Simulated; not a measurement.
# C2H6 (singlet): PBE, r2SCAN, PBE0, B3LYP, BHLYP, wB97M-V over a series of basis sets

Aim: see how these functionals change with the basis for C2H6 (singlet), beside the wave-function levels in the same sets.

Program: an electronic-structure code, Gaussian basis. Level of theory: all electrons in the functionals. These are calculated values, not measurements.

Plan: PBE, r2SCAN, PBE0, B3LYP, BHLYP, wB97M-V, at STO-3G; 6-31G; 6-31G*; cc-pVDZ; cc-pVTZ; cc-pVQZ (not every functional at every point).

17 further runs of the same task are left out: 17 set aside as unsound or not needed.

### Step 1. What is computed

The geometry is an MP2(full)/6-31G* stationary point (not a proven minimum).

8 atoms, charge 0, spin multiplicity 1.

Atoms are counted from 1 here; the program's logs count them from 0.

Bond lengths: C1–C2 1.524 Å, C1–H3 1.093 Å, C1–H4 1.093 Å, C1–H5 1.093 Å, C2–H6 1.093 Å, C2–H7 1.093 Å, C2–H8 1.093 Å. Angles: C2–C1–H3 111.2°, C2–C1–H4 111.2°, C2–C1–H5 111.2°, H3–C1–H4 107.7°, H3–C1–H5 107.7°, H4–C1–H5 107.7°, C1–C2–H6 111.2°, C1–C2–H7 111.2°, C1–C2–H8 111.2°, H6–C2–H7 107.7°, H6–C2–H8 107.7°, H7–C2–H8 107.7°.

No dispersion term is added; wB97M-V holds VV10 nonlocal correlation. B3LYP takes the VWN-RPA correlation.

### Step 2. PBE, STO-3G

The input, in.yaml:

```yaml
crystal:
  periodic: [false, false, false]
  atoms:
    - {symbol: C, position_ang: [0.000000, 0.000000, 0.762209]}
    - {symbol: C, position_ang: [0.000000, 0.000000, -0.762209]}
    - {symbol: H, position_ang: [0.000000, 1.018957, 1.157229]}
    - {symbol: H, position_ang: [-0.882443, -0.509479, 1.157229]}
    - {symbol: H, position_ang: [0.882443, -0.509479, 1.157229]}
    - {symbol: H, position_ang: [0.000000, -1.018957, -1.157229]}
    - {symbol: H, position_ang: [-0.882443, 0.509479, -1.157229]}
    - {symbol: H, position_ang: [0.882443, 0.509479, -1.157229]}
basis:
  gaussian: {orbitals: STO-3G}
hamiltonian: {xc: {name: PBE}}
output: {orbitals: {seedname: orbitals}}
```

Started as:

```sh
$ dft run in.yaml --threads 1 --pin off --events-out ev --progress --plain --max-ram 3328MiB --backend cpu
```

Log (excerpt; [...] marks lines left out):

```text
Functional definition: PBE
  name "PBE"
  cite "Perdew, Burke & Ernzerhof, Phys. Rev. Lett. 77, 3865 (1996) doi:10.1103/PhysRevLett.77.3865"
  parent pbe
[...]
222 factors; integrals over basis functions are off by at most 1.9e-5 eV
[...]
mean field -2143.09239931 eV, -78.7571930344 hartree, gradient 1.7e-5 eV, S^2 0.000000; 0 other end points of the search recorded, 0 dependent functions left out
reference -2143.09241881 eV, -78.7571937510 hartree; 9, 9 occupied and 7, 7 virtual orbitals, 222 factors
Total energy: -2143.09241881 eV, -78.7571937510 hartree
```

Wall time 0.34 s (1 thread of AMD EPYC 7R13, shared host).

### Step 3. PBE, 6-31G

Edit in.yaml of step 2 so:

```diff
@@ -12,3 +12,3 @@
 basis:
-  gaussian: {orbitals: STO-3G}
+  gaussian: {orbitals: 6-31G}
 hamiltonian: {xc: {name: PBE}}
```

Same command.

Log (excerpt; [...] marks lines left out):

```text
Functional definition: PBE
  name "PBE"
  cite "Perdew, Burke & Ernzerhof, Phys. Rev. Lett. 77, 3865 (1996) doi:10.1103/PhysRevLett.77.3865"
  parent pbe
[...]
446 factors; integrals over basis functions are off by at most 1.9e-4 eV
[...]
mean field -2168.30644990 eV, -79.6837923030 hartree, gradient 5.8e-5 eV, S^2 0.000000; 0 other end points of the search recorded, 0 dependent functions left out
reference -2168.30646573 eV, -79.6837928847 hartree; 9, 9 occupied and 21, 21 virtual orbitals, 446 factors
Total energy: -2168.30646573 eV, -79.6837928847 hartree
```

Run time: 0.49 s. Hardware: 1 thread of AMD EPYC 7R13, shared host.

### Step 4. PBE, 6-31G*

Edit in.yaml of step 3 so:

```diff
@@ -12,3 +12,3 @@
 basis:
-  gaussian: {orbitals: 6-31G}
+  gaussian: {orbitals: "6-31G*"}
 hamiltonian: {xc: {name: PBE}}
```

Launched as before.

Log (excerpt; [...] marks lines left out):

```text
Functional definition: PBE
  name "PBE"
  cite "Perdew, Burke & Ernzerhof, Phys. Rev. Lett. 77, 3865 (1996) doi:10.1103/PhysRevLett.77.3865"
  parent pbe
[...]
479 factors; integrals over basis functions are off by at most 7.2e-4 eV
[...]
mean field -2168.69995957 eV, -79.6982535165 hartree, gradient 7.4e-6 eV, S^2 0.000000; 0 other end points of the search recorded, 0 dependent functions left out
reference -2168.69997540 eV, -79.6982540983 hartree; 9, 9 occupied and 33, 33 virtual orbitals, 479 factors
Total energy: -2168.69997540 eV, -79.6982540983 hartree
```

Wall time 0.61 s (1 thread of AMD EPYC 7R13, shared host).

### Step 5. PBE, cc-pVDZ

Edit in.yaml of step 4 so:

```diff
@@ -12,3 +12,3 @@
 basis:
-  gaussian: {orbitals: "6-31G*"}
+  gaussian: {orbitals: cc-pVDZ}
 hamiltonian: {xc: {name: PBE}}
```

The command is unchanged.

Log (excerpt; [...] marks lines left out):

```text
Functional definition: PBE
  name "PBE"
  cite "Perdew, Burke & Ernzerhof, Phys. Rev. Lett. 77, 3865 (1996) doi:10.1103/PhysRevLett.77.3865"
  parent pbe
[...]
708 factors; their error is unknown
[...]
mean field -2168.70171621 eV, -79.6983180720 hartree, gradient 3.6e-5 eV, S^2 0.000000; 0 other end points of the search recorded, 0 dependent functions left out
reference -2168.70174159 eV, -79.6983190047 hartree; 9, 9 occupied and 49, 49 virtual orbitals, 708 factors
Total energy: -2168.70174159 eV, -79.6983190047 hartree
```

Wall time 0.79 s (1 thread of AMD EPYC 7R13, shared host).

### Step 6. PBE, cc-pVTZ

Edit in.yaml of step 5 so:

```diff
@@ -12,3 +12,3 @@
 basis:
-  gaussian: {orbitals: cc-pVDZ}
+  gaussian: {orbitals: cc-pVTZ}
 hamiltonian: {xc: {name: PBE}}
```

Started as:

```sh
$ dft run in.yaml --threads 2 --pin off --events-out ev --progress --plain --max-ram 49920MiB --backend cuda --devices 0, --max-vram 37GiB
```

Log (excerpt; [...] marks lines left out):

```text
Functional definition: PBE
  name "PBE"
  cite "Perdew, Burke & Ernzerhof, Phys. Rev. Lett. 77, 3865 (1996) doi:10.1103/PhysRevLett.77.3865"
  parent pbe
[...]
688 factors; their error is unknown
[...]
mean field -2169.58300964 eV, -79.7307050081 hartree, gradient 6.8e-5 eV, S^2 0.000000; 0 other end points of the search recorded, 0 dependent functions left out
reference -2169.58304246 eV, -79.7307062141 hartree; 9, 9 occupied and 135, 135 virtual orbitals, 688 factors
Total energy: -2169.58304246 eV, -79.7307062141 hartree
```

Run time: 4.7 s. Hardware: 1 × H100 (card shared with other runs) with 2 threads of AMD EPYC 7R13, shared host; peak host memory 0.76 GiB.

### Step 7. PBE, cc-pVQZ

Edit in.yaml of step 6 so:

```diff
@@ -12,3 +12,3 @@
 basis:
-  gaussian: {orbitals: cc-pVTZ}
+  gaussian: {orbitals: cc-pVQZ}
 hamiltonian: {xc: {name: PBE}}
```

Launched as before.

Log (excerpt; [...] marks lines left out):

```text
Functional definition: PBE
  name "PBE"
  cite "Perdew, Burke & Ernzerhof, Phys. Rev. Lett. 77, 3865 (1996) doi:10.1103/PhysRevLett.77.3865"
  parent pbe
[...]
722 factors; their error is unknown
[...]
mean field -2169.75720970 eV, -79.7371067424 hartree, gradient 1.2e-5 eV, S^2 0.000000; 0 other end points of the search recorded, 0 dependent functions left out
reference -2169.75725078 eV, -79.7371082520 hartree; 9, 9 occupied and 281, 281 virtual orbitals, 722 factors
Total energy: -2169.75725078 eV, -79.7371082520 hartree
```

Wall time 7.5 s (1 × H100 (card shared with other runs) with 2 threads of AMD EPYC 7R13, shared host); peak host memory 0.8 GiB.

### Step 8. r2SCAN, STO-3G

Edit in.yaml of step 7 so:

```diff
@@ -12,4 +12,3 @@
 basis:
-  gaussian: {orbitals: cc-pVQZ}
-hamiltonian: {xc: {name: PBE}}
-output: {orbitals: {seedname: orbitals}}
+  gaussian: {orbitals: STO-3G}
+hamiltonian: {xc: {name: r2SCAN}}
```

Started as:

```sh
$ dft run in.yaml --threads 1 --pin off --events-out ev --progress --plain --max-ram 3328MiB --backend cpu
```

Log (excerpt; [...] marks lines left out):

```text
Functional definition: r2SCAN
  name "r2SCAN"
  cite "Furness, Kaplan, Ning, Perdew & Sun, J. Phys. Chem. Lett. 11, 8208 (2020) doi:10.1021/acs.jpclett.0c02405"
  cite "Furness, Kaplan, Ning, Perdew & Sun, J. Phys. Chem. Lett. 11, 9248 (2020) doi:10.1021/acs.jpclett.0c03077"
  parent r2scan
[...]
222 factors; integrals over basis functions are off by at most 1.9e-5 eV
[...]
mean field -2145.10998150 eV, -78.8313378125 hartree, gradient 9.7e-6 eV, S^2 0.000000; 0 other end points of the search recorded, 0 dependent functions left out
reference -2145.10998640 eV, -78.8313379924 hartree; 9, 9 occupied and 7, 7 virtual orbitals, 222 factors
Total energy: -2145.10998640 eV, -78.8313379924 hartree
```

Wall time 0.67 s (1 thread of AMD EPYC 7R13, shared host).

### Step 9. r2SCAN, 6-31G

Edit in.yaml of step 8 so:

```diff
@@ -12,3 +12,3 @@
 basis:
-  gaussian: {orbitals: STO-3G}
+  gaussian: {orbitals: 6-31G}
 hamiltonian: {xc: {name: r2SCAN}}
```

Same command.

Log (excerpt; [...] marks lines left out):

```text
Functional definition: r2SCAN
  name "r2SCAN"
  cite "Furness, Kaplan, Ning, Perdew & Sun, J. Phys. Chem. Lett. 11, 8208 (2020) doi:10.1021/acs.jpclett.0c02405"
  cite "Furness, Kaplan, Ning, Perdew & Sun, J. Phys. Chem. Lett. 11, 9248 (2020) doi:10.1021/acs.jpclett.0c03077"
  parent r2scan
[...]
446 factors; integrals over basis functions are off by at most 1.9e-4 eV
[...]
mean field -2170.04338050 eV, -79.7476233253 hartree, gradient 1.6e-5 eV, S^2 0.000000; 0 other end points of the search recorded, 0 dependent functions left out
reference -2170.04338606 eV, -79.7476235294 hartree; 9, 9 occupied and 21, 21 virtual orbitals, 446 factors
Total energy: -2170.04338606 eV, -79.7476235294 hartree
```

Wall time 0.94 s (1 thread of AMD EPYC 7R13, shared host).

### Step 10. r2SCAN, 6-31G*

Edit in.yaml of step 9 so:

```diff
@@ -12,3 +12,3 @@
 basis:
-  gaussian: {orbitals: 6-31G}
+  gaussian: {orbitals: "6-31G*"}
 hamiltonian: {xc: {name: r2SCAN}}
```

Launched as before.

Log (excerpt; [...] marks lines left out):

```text
Functional definition: r2SCAN
  name "r2SCAN"
  cite "Furness, Kaplan, Ning, Perdew & Sun, J. Phys. Chem. Lett. 11, 8208 (2020) doi:10.1021/acs.jpclett.0c02405"
  cite "Furness, Kaplan, Ning, Perdew & Sun, J. Phys. Chem. Lett. 11, 9248 (2020) doi:10.1021/acs.jpclett.0c03077"
  parent r2scan
[...]
479 factors; integrals over basis functions are off by at most 7.2e-4 eV
[...]
mean field -2170.45806347 eV, -79.7628626433 hartree, gradient 5.7e-5 eV, S^2 0.000000; 0 other end points of the search recorded, 0 dependent functions left out
reference -2170.45806902 eV, -79.7628628470 hartree; 9, 9 occupied and 33, 33 virtual orbitals, 479 factors
Total energy: -2170.45806902 eV, -79.7628628470 hartree
```

Wall time 1.1 s (1 thread of AMD EPYC 7R13, shared host).

### Step 11. r2SCAN, cc-pVDZ

Edit in.yaml of step 10 so:

```diff
@@ -12,3 +12,3 @@
 basis:
-  gaussian: {orbitals: "6-31G*"}
+  gaussian: {orbitals: cc-pVDZ}
 hamiltonian: {xc: {name: r2SCAN}}
```

Launched as before.

Log (excerpt; [...] marks lines left out):

```text
Functional definition: r2SCAN
  name "r2SCAN"
  cite "Furness, Kaplan, Ning, Perdew & Sun, J. Phys. Chem. Lett. 11, 8208 (2020) doi:10.1021/acs.jpclett.0c02405"
  cite "Furness, Kaplan, Ning, Perdew & Sun, J. Phys. Chem. Lett. 11, 9248 (2020) doi:10.1021/acs.jpclett.0c03077"
  parent r2scan
[...]
708 factors; their error is unknown
[...]
mean field -2170.62545271 eV, -79.7690140844 hartree, gradient 6.4e-5 eV, S^2 0.000000; 0 other end points of the search recorded, 0 dependent functions left out
reference -2170.62546073 eV, -79.7690143789 hartree; 9, 9 occupied and 49, 49 virtual orbitals, 708 factors
Total energy: -2170.62546073 eV, -79.7690143789 hartree
```

Run time: 1.3 s. Hardware: 1 thread of AMD EPYC 7R13, shared host.

### Step 12. r2SCAN, cc-pVTZ

Edit in.yaml of step 11 so:

```diff
@@ -12,3 +12,4 @@
 basis:
-  gaussian: {orbitals: cc-pVDZ}
+  gaussian: {orbitals: cc-pVTZ}
 hamiltonian: {xc: {name: r2SCAN}}
+output: {forces: true}
```

Started as:

```sh
$ dft run in.yaml --threads 2 --pin off --events-out ev --progress --plain --max-ram 49920MiB --backend cuda --devices 0, --max-vram 37GiB
```

Log (excerpt; [...] marks lines left out):

```text
Functional definition: r2SCAN
  name "r2SCAN"
  cite "Furness, Kaplan, Ning, Perdew & Sun, J. Phys. Chem. Lett. 11, 8208 (2020) doi:10.1021/acs.jpclett.0c02405"
  cite "Furness, Kaplan, Ning, Perdew & Sun, J. Phys. Chem. Lett. 11, 9248 (2020) doi:10.1021/acs.jpclett.0c03077"
  parent r2scan
[...]
688 factors; their error is unknown
[...]
Atom 4 at     0.882443    -0.509479     1.157229 Å, force    -0.037162     0.021455     0.005721 eV/Å
Atom 5 at     0.000000    -1.018957    -1.157229 Å, force     0.000000     0.042862    -0.005733 eV/Å
Atom 6 at    -0.882443     0.509479    -1.157229 Å, force     0.037162    -0.021455    -0.005721 eV/Å
Atom 7 at     0.882443     0.509479    -1.157229 Å, force    -0.037162    -0.021455    -0.005721 eV/Å
Dipole moment:    -0.000000     0.000000    -0.000000 e Å
```

Run time: 7 s. Hardware: 1 × H100 (card shared with other runs) with 2 threads of AMD EPYC 7R13, shared host; peak host memory 0.77 GiB.

### Step 13. r2SCAN, cc-pVQZ

Edit in.yaml of step 12 so:

```diff
@@ -12,4 +12,3 @@
 basis:
-  gaussian: {orbitals: cc-pVTZ}
+  gaussian: {orbitals: cc-pVQZ}
 hamiltonian: {xc: {name: r2SCAN}}
-output: {forces: true}
```

Same command.

Log (excerpt; [...] marks lines left out):

```text
Functional definition: r2SCAN
  name "r2SCAN"
  cite "Furness, Kaplan, Ning, Perdew & Sun, J. Phys. Chem. Lett. 11, 8208 (2020) doi:10.1021/acs.jpclett.0c02405"
  cite "Furness, Kaplan, Ning, Perdew & Sun, J. Phys. Chem. Lett. 11, 9248 (2020) doi:10.1021/acs.jpclett.0c03077"
  parent r2scan
[...]
722 factors; their error is unknown
[...]
mean field -2171.58361863 eV, -79.8042260324 hartree, gradient 2.2e-5 eV, S^2 0.000000; 0 other end points of the search recorded, 0 dependent functions left out
reference -2171.58363002 eV, -79.8042264508 hartree; 9, 9 occupied and 281, 281 virtual orbitals, 722 factors
Total energy: -2171.58363002 eV, -79.8042264508 hartree
```

It took 4.5 s on 1 × H100 (card shared with other runs) with 2 threads of AMD EPYC 7R13, shared host; peak host memory 0.81 GiB.

### Step 14. PBE0, STO-3G

Edit in.yaml of step 13 so:

```diff
@@ -12,3 +12,4 @@
 basis:
-  gaussian: {orbitals: cc-pVQZ}
-hamiltonian: {xc: {name: r2SCAN}}
+  gaussian: {orbitals: STO-3G}
+hamiltonian: {xc: {name: PBE0}}
+output: {orbitals: {seedname: orbitals}}
```

Started as:

```sh
$ dft run in.yaml --threads 1 --pin off --events-out ev --progress --plain --max-ram 3328MiB --backend cpu
```

Log (excerpt; [...] marks lines left out):

```text
Functional definition: PBE0
  name "PBE0"
  cite "Adamo & Barone, J. Chem. Phys. 110, 6158 (1999) doi:10.1063/1.478522"
  cite "Perdew, Burke & Ernzerhof, Phys. Rev. Lett. 77, 3865 (1996) doi:10.1103/PhysRevLett.77.3865"
  parent pbe
[...]
222 factors; integrals over basis functions are off by at most 1.9e-5 eV
[...]
mean field -2143.93572740 eV, -78.7881847700 hartree, gradient 1.4e-5 eV, S^2 0.000000; 0 other end points of the search recorded, 0 dependent functions left out
reference -2143.93574199 eV, -78.7881853065 hartree; 9, 9 occupied and 7, 7 virtual orbitals, 222 factors
Total energy: -2143.93574199 eV, -78.7881853065 hartree
```

Run time: 0.36 s. Hardware: 1 thread of AMD EPYC 7R13, shared host.

### Step 15. PBE0, 6-31G

Edit in.yaml of step 14 so:

```diff
@@ -12,3 +12,3 @@
 basis:
-  gaussian: {orbitals: STO-3G}
+  gaussian: {orbitals: 6-31G}
 hamiltonian: {xc: {name: PBE0}}
```

Launched as before.

Log (excerpt; [...] marks lines left out):

```text
Functional definition: PBE0
  name "PBE0"
  cite "Adamo & Barone, J. Chem. Phys. 110, 6158 (1999) doi:10.1063/1.478522"
  cite "Perdew, Burke & Ernzerhof, Phys. Rev. Lett. 77, 3865 (1996) doi:10.1103/PhysRevLett.77.3865"
  parent pbe
[...]
446 factors; integrals over basis functions are off by at most 1.9e-4 eV
[...]
mean field -2168.81740607 eV, -79.7025695960 hartree, gradient 2.3e-5 eV, S^2 0.000000; 0 other end points of the search recorded, 0 dependent functions left out
reference -2168.81741781 eV, -79.7025700272 hartree; 9, 9 occupied and 21, 21 virtual orbitals, 446 factors
Total energy: -2168.81741781 eV, -79.7025700272 hartree
```

Wall time 0.52 s (1 thread of AMD EPYC 7R13, shared host).

### Step 16. PBE0, 6-31G*

Edit in.yaml of step 15 so:

```diff
@@ -12,3 +12,3 @@
 basis:
-  gaussian: {orbitals: 6-31G}
+  gaussian: {orbitals: "6-31G*"}
 hamiltonian: {xc: {name: PBE0}}
```

Launched as before.

Log (excerpt; [...] marks lines left out):

```text
Functional definition: PBE0
  name "PBE0"
  cite "Adamo & Barone, J. Chem. Phys. 110, 6158 (1999) doi:10.1063/1.478522"
  cite "Perdew, Burke & Ernzerhof, Phys. Rev. Lett. 77, 3865 (1996) doi:10.1103/PhysRevLett.77.3865"
  parent pbe
[...]
479 factors; integrals over basis functions are off by at most 7.2e-4 eV
[...]
mean field -2169.28915585 eV, -79.7199060803 hartree, gradient 5.3e-5 eV, S^2 0.000000; 0 other end points of the search recorded, 0 dependent functions left out
reference -2169.28916758 eV, -79.7199065116 hartree; 9, 9 occupied and 33, 33 virtual orbitals, 479 factors
Total energy: -2169.28916758 eV, -79.7199065116 hartree
```

Wall time 0.61 s (1 thread of AMD EPYC 7R13, shared host).

### Step 17. PBE0, cc-pVDZ

Edit in.yaml of step 16 so:

```diff
@@ -12,3 +12,3 @@
 basis:
-  gaussian: {orbitals: "6-31G*"}
+  gaussian: {orbitals: cc-pVDZ}
 hamiltonian: {xc: {name: PBE0}}
```

The command is unchanged.

Log (excerpt; [...] marks lines left out):

```text
Functional definition: PBE0
  name "PBE0"
  cite "Adamo & Barone, J. Chem. Phys. 110, 6158 (1999) doi:10.1063/1.478522"
  cite "Perdew, Burke & Ernzerhof, Phys. Rev. Lett. 77, 3865 (1996) doi:10.1103/PhysRevLett.77.3865"
  parent pbe
[...]
726 factors; their error is unknown
[...]
mean field -2169.34897843 eV, -79.7221045199 hartree, gradient 2.7e-5 eV, S^2 0.000000; 0 other end points of the search recorded, 0 dependent functions left out
reference -2169.34899865 eV, -79.7221052630 hartree; 9, 9 occupied and 49, 49 virtual orbitals, 726 factors
Total energy: -2169.34899865 eV, -79.7221052630 hartree
```

Run time: 0.71 s. Hardware: 1 thread of AMD EPYC 7R13, shared host.

### Step 18. PBE0, cc-pVTZ

Edit in.yaml of step 17 so:

```diff
@@ -12,4 +12,4 @@
 basis:
-  gaussian: {orbitals: cc-pVDZ}
+  gaussian: {orbitals: cc-pVTZ}
 hamiltonian: {xc: {name: PBE0}}
-output: {orbitals: {seedname: orbitals}}
+output: {forces: true, orbitals: {seedname: orbitals}}
```

Started as:

```sh
$ dft run in.yaml --threads 2 --pin off --events-out ev --progress --plain --max-ram 49920MiB --backend cuda --devices 0, --max-vram 37GiB
```

Log (excerpt; [...] marks lines left out):

```text
Functional definition: PBE0
  name "PBE0"
  cite "Adamo & Barone, J. Chem. Phys. 110, 6158 (1999) doi:10.1063/1.478522"
  cite "Perdew, Burke & Ernzerhof, Phys. Rev. Lett. 77, 3865 (1996) doi:10.1103/PhysRevLett.77.3865"
  parent pbe
[...]
706 factors; their error is unknown
[...]
mean field -2170.10919971 eV, -79.7500421364 hartree, gradient 4.0e-5 eV, S^2 0.000000; 0 other end points of the search recorded, 0 dependent functions left out
[...]
Atom 4 at     0.882443    -0.509479     1.157229 Å, force    -0.034867     0.020121     0.006723 eV/Å
Atom 5 at     0.000000    -1.018957    -1.157229 Å, force     0.000000     0.040246    -0.006721 eV/Å
Atom 6 at    -0.882443     0.509479    -1.157229 Å, force     0.034867    -0.020121    -0.006723 eV/Å
Atom 7 at     0.882443     0.509479    -1.157229 Å, force    -0.034867    -0.020121    -0.006723 eV/Å
Dipole moment:    -0.000000     0.000000     0.000000 e Å
```

Run time: 6.5 s. Hardware: 1 × H100 (card shared with other runs) with 2 threads of AMD EPYC 7R13, shared host; peak host memory 0.79 GiB.

The fields below are evaluated on a grid from the run's orbitals.

Frontier orbitals at PBE0/cc-pVTZ, with the share of their density that lies nearest to each atom:

```
orbital  energy (eV)                                                                   lies on
 HOMO-1        -9.58                         4 H atoms about 18 % each; C1, C2 about 12 % each
   HOMO        -9.58  H3, H6 about 24 % each; C1, C2 about 12 % each; 4 H atoms about 7 % each
   LUMO         1.42                                                 6 H atoms about 15 % each
```

ELF in a plane through or near 2 of the atoms.

Values, 10 rows by 14 columns:
```
0.00 0.00 0.00 0.00 0.00 0.00 0.00 0.00 0.00 0.00 0.00 0.00 0.00 0.00
0.00 0.00 0.00 0.00 0.01 0.01 0.00 0.00 0.00 0.01 0.00 0.00 0.00 0.00
0.00 0.00 0.01 0.17 0.59 0.52 0.05 0.01 0.24 0.64 0.41 0.04 0.00 0.00
0.00 0.00 0.10 0.50 0.88 0.89 0.31 0.10 0.70 0.92 0.75 0.20 0.02 0.00
0.00 0.00 0.04 0.24 0.72 0.78 0.62 0.71 0.63 0.84 0.49 0.08 0.01 0.00
0.00 0.00 0.02 0.15 0.55 0.12 0.47 0.88 0.13 0.57 0.35 0.05 0.01 0.00
0.00 0.00 0.09 0.43 0.86 0.90 0.45 0.25 0.75 0.92 0.70 0.17 0.02 0.00
0.00 0.00 0.05 0.38 0.80 0.76 0.13 0.02 0.48 0.84 0.66 0.12 0.01 0.00
0.00 0.00 0.00 0.01 0.08 0.07 0.00 0.00 0.03 0.10 0.04 0.00 0.00 0.00
0.00 0.00 0.00 0.00 0.00 0.00 0.00 0.00 0.00 0.00 0.00 0.00 0.00 0.00
```
The map spans 7.5 Å across and 7.0 Å up, centred on the molecule. Atoms in the plane (x, y in Å): C1 (0.8, 0.0), C2 (-0.8, 0.0).

log10 of the density (e/Å³) in the same plane.

Values, 10 rows by 14 columns:
```
-4.0 -4.0 -4.0 -4.0 -4.0 -4.0 -4.0 -4.0 -4.0 -4.0 -4.0 -4.0 -4.0 -4.0
-4.0 -4.0 -3.9 -3.5 -3.1 -3.1 -3.2 -3.3 -3.1 -3.1 -3.3 -3.7 -4.0 -4.0
-4.0 -3.8 -2.9 -2.4 -1.9 -1.8 -2.1 -2.2 -1.9 -1.8 -2.1 -2.8 -3.3 -4.0
-4.0 -3.2 -2.3 -1.6 -0.8 -0.6 -0.9 -1.1 -0.7 -0.6 -1.2 -2.0 -2.7 -3.7
-4.0 -3.0 -2.0 -1.2 -0.3  0.2  0.0 -0.1  0.1  0.0 -0.7 -1.7 -2.5 -3.5
-4.0 -3.0 -2.0 -1.2 -0.3  0.5  0.2  0.1  0.6  0.1 -0.7 -1.7 -2.5 -3.5
-4.0 -3.1 -2.1 -1.4 -0.5 -0.2 -0.5 -0.7 -0.3 -0.2 -0.9 -1.9 -2.6 -3.6
-4.0 -3.5 -2.6 -2.0 -1.4 -1.3 -1.6 -1.8 -1.4 -1.3 -1.7 -2.4 -3.1 -4.0
-4.0 -4.0 -3.5 -3.0 -2.6 -2.6 -2.8 -2.9 -2.6 -2.6 -2.8 -3.3 -3.8 -4.0
-4.0 -4.0 -4.0 -4.0 -3.9 -3.8 -4.0 -4.0 -3.9 -3.8 -4.0 -4.0 -4.0 -4.0
```
The map spans 7.5 Å across and 7.0 Å up, centred on the molecule. Atoms in the plane (x, y in Å): C1 (0.8, 0.0), C2 (-0.8, 0.0).

On the surface of density 0.002 e/bohr³ the electrostatic potential runs from -0.11 to 0.61 V.

(Part 1 of 2 ends here.)
